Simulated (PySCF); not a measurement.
# CHO+ (SMILES C#[O+]): SVWN5/cc-pVTZ

Aim: the vertical singlet–triplet gap of CHO+ at SVWN5/cc-pVTZ, from 2 runs. 

The calculation is run with PySCF 2.14.0.

4 further runs of the same task are left out: 1 that didn't finish, 3 set aside as unsound or not needed.

**1. Starting point**

CHO+ has 3 atoms, charge +1, and is taken as a singlet. As SMILES, `C#[O+]`. The shape is that of a GFN2-xTB optimisation.

Bond lengths: C1–O2 1.091 Å, C1–H3 1.098 Å. Angles: O2–C1–H3 179.9°.

**2. A single-point energy at SVWN5/cc-pVTZ**

The input, input.py:

```python
from pyscf import gto, dft

system = gto.Mole()
system.atom = '''
C      0.001247     0.004498     0.001512
O      0.310293     2.004470     0.391343
H     -0.311540    -2.008968    -0.392855
'''
system.charge = 1
system.basis = 'cc-pvtz'
system.unit = 'bohr'
system.max_memory = 1860
system.verbose = 4
system.build()

calc0 = dft.RKS(system)
calc0.xc = 'svwn'
calc0.conv_tol = 1e-10
calc0.grids.level = 5
calc0.kernel()
if not calc0.converged:
    calc0 = calc0.newton().run(calc0.mo_coeff, calc0.mo_occ)

e_final = calc0.e_tot
print(f'total energy: {e_final:.8f} hartree')
```

Run with:

```sh
$ OMP_NUM_THREADS=1 python input.py
```

Output:

```text
PySCF version 2.14.0

[INPUT] num. atoms = 3
[INPUT] num. electrons = 14
[INPUT] charge = 1
[INPUT] spin (= nelec alpha-beta = 2S) = 0
[INPUT] symmetry False subgroup None
[INPUT] Mole.unit = bohr
[INPUT] Symbol           X                Y                Z      unit          X                Y                Z       unit  Magmom
[INPUT]  1 C      0.000659883982   0.002380239095   0.000800115943 AA    0.001247000000   0.004498000000   0.001512000000 Bohr   0.0
[INPUT]  2 O      0.164199984308   1.060719843973   0.207089797253 AA    0.310293000000   2.004470000000   0.391343000000 Bohr   0.0
[INPUT]  3 H     -0.164859868290  -1.063100083068  -0.207889913196 AA   -0.311540000000  -2.008968000000  -0.392855000000 Bohr   0.0

nuclear repulsion = 28.1156836787314
number of shells = 24
number of NR pGTOs = 100
number of NR cGTOs = 74
basis = cc-pvtz
ecp = {}

******** <class 'pyscf.dft.rks.RKS'> ********
method = RKS
initial guess = minao
damping factor = 0
level_shift factor = 0
DIIS = <class 'pyscf.scf.diis.CDIIS'>
diis_start_cycle = 1
diis_space = 8
diis_damp = 0
SCF conv_tol = 1e-10
SCF conv_tol_grad = None
SCF max_cycles = 50
direct_scf = True
direct_scf_tol = 1e-13
XC library pyscf.dft.libxc version 7.0.0
    S. Lehtola, C. Steigemann, M. J.T. Oliveira, and M. A.L. Marques.,  SoftwareX 7, 1–5 (2018)
XC functionals = svwn
    P. A. M. Dirac.,  Math. Proc. Cambridge Philos. Soc. 26, 376 (1930)
    F. Bloch.,  Z. Phys. 57, 545 (1929)
    S. H. Vosko, L. Wilk, and M. Nusair.,  Can. J. Phys. 58, 1200 (1980)
radial grids:
    Treutler-Ahlrichs [JCP 102, 346 (1995); DOI:10.1063/1.469408] (M4) radial grids

becke partition: Becke, JCP 88, 2547 (1988); DOI:10.1063/1.454033
pruning grids: <function nwchem_prune>
grids dens level: 5
symmetrized grids: False
atomic radii adjust function: <function treutler_atomic_radii_adjust>
small_rho_cutoff = 0
Set gradient conv threshold to 1e-05
Initial guess from minao.
tot grids = 109496
init E= -113.304202902009
  HOMO = -0.503676857044481  LUMO = -0.102468584086287  gap/eV = 10.91743
cycle= 1 E= -112.60823643276  delta_E= 0.696  |g|= 0.641  |ddm|= 1.42
  HOMO = -0.683291954910521  LUMO = -0.409550662437719  gap/eV = 7.44888
cycle= 2 E= -111.691086450295  delta_E= 0.917  |g|= 2.26  |ddm|= 1.01
  HOMO = -0.807196665207187  LUMO = -0.436506986394153  gap/eV = 10.08698
cycle= 3 E= -112.69357372072  delta_E=   -1  |g|= 0.0367  |ddm|= 0.777
  HOMO = -0.787388606201979  LUMO = -0.420418075402976  gap/eV = 9.98578
cycle= 4 E= -112.693747912947  delta_E= -0.000174  |g|= 0.023  |ddm|= 0.0289
  HOMO = -0.792782174696572  LUMO = -0.424884720637283  gap/eV = 10.01100
cycle= 5 E= -112.693843782569  delta_E= -9.59e-05  |g|= 0.00263  |ddm|= 0.0112
  HOMO = -0.792490789877747  LUMO = -0.424532642537603  gap/eV = 10.01265
cycle= 6 E= -112.693845234596  delta_E= -1.45e-06  |g|= 0.000533  |ddm|= 0.00122
  HOMO = -0.792528098619449  LUMO = -0.424547889422874  gap/eV = 10.01325
cycle= 7 E= -112.693845292325  delta_E= -5.77e-08  |g|= 3.16e-05  |ddm|= 0.00022
  HOMO = -0.792516533595807  LUMO = -0.424535654098141  gap/eV = 10.01327
cycle= 8 E= -112.693845292533  delta_E= -2.09e-10  |g|= 8.58e-06  |ddm|= 1.94e-05
  HOMO = -0.792516435755485  LUMO = -0.424535723172815  gap/eV = 10.01327
cycle= 9 E= -112.693845292543  delta_E= -9.55e-12  |g|= 2.9e-06  |ddm|= 2.21e-06
  HOMO = -0.792517028333092  LUMO = -0.424535739301032  gap/eV = 10.01328
Extra cycle  E= -112.693845292526  delta_E= 1.68e-11  |g|= 1.02e-05  |ddm|= 4.45e-06
converged SCF energy = -112.693845292526
total energy: -112.69384529 hartree
```

Run time: 3.6 s. Hardware: 1 thread of Arm Neoverse V1, shared host; peak memory 0.24 GiB.

**3. The triplet**

The input, run.py:

```python
from pyscf import gto, dft

system = gto.Mole()
system.atom = [
    ('C', (0.000660, 0.002380, 0.000800)),
    ('O', (0.164200, 1.060720, 0.207090)),
    ('H', (-0.164860, -1.063100, -0.207890)),
]
system.charge = 1
system.verbose = 3
system.max_memory = 1860
system.spin = 2
system.basis = 'cc-pvtz'
system.build()

myscf = dft.UKS(system, xc='svwn')
myscf.grids.level = 5
myscf.conv_tol = 1e-10
myscf.kernel()
if not myscf.converged:
    myscf = myscf.newton().run(myscf.mo_coeff, myscf.mo_occ)

energy = myscf.e_tot
print('E = %.10f Eh' % energy)
```

Run with:

```sh
$ OMP_NUM_THREADS=1 python run.py
```

Output:

```text
WARN: HOMO -0.102468680300523 >= LUMO -0.503676622075212

WARN: HOMO -0.527317844395448 >= LUMO -0.825140533819219

WARN: HOMO -0.485356502186102 >= LUMO -0.806365113752356

WARN: HOMO -0.470840548072999 >= LUMO -0.776882675343778

WARN: HOMO -0.473974156114361 >= LUMO -0.780673001365175

WARN: HOMO -0.474049174536084 >= LUMO -0.78045459447377

WARN: HOMO -0.474107847961404 >= LUMO -0.78055056267822

WARN: HOMO -0.474113519034059 >= LUMO -0.780548817216891

WARN: HOMO -0.474112220106784 >= LUMO -0.780543039673061

WARN: HOMO -0.47411139314233 >= LUMO -0.780542838431225

WARN: HOMO -0.474111678426913 >= LUMO -0.780542892985107

converged SCF energy = -112.35873432074  <S^2> = 2.0033196  2S+1 = 3.0022123
E = -112.3587343207 Eh
```

It took 6.3 s on 1 thread of Arm Neoverse V1, shared host; peak memory 0.24 GiB.

**4. Results**

Level: SVWN5/cc-pVTZ.

```
                                        quantity          value
                           singlet: total energy  -112.69385 Eh
                            singlet: HOMO energy      -21.57 eV
                            singlet: LUMO energy      -11.55 eV
                          singlet: HOMO–LUMO gap       10.01 eV
                           triplet: total energy  -112.35873 Eh
     triplet: HOMO energy (highest over α and β)      -12.90 eV
                                   triplet: ⟨S²⟩          2.003
vertical energy of the triplet above the singlet       9.119 eV
```

In words: At this shape the triplet lies 9.12 eV (210 kcal/mol) above the singlet.
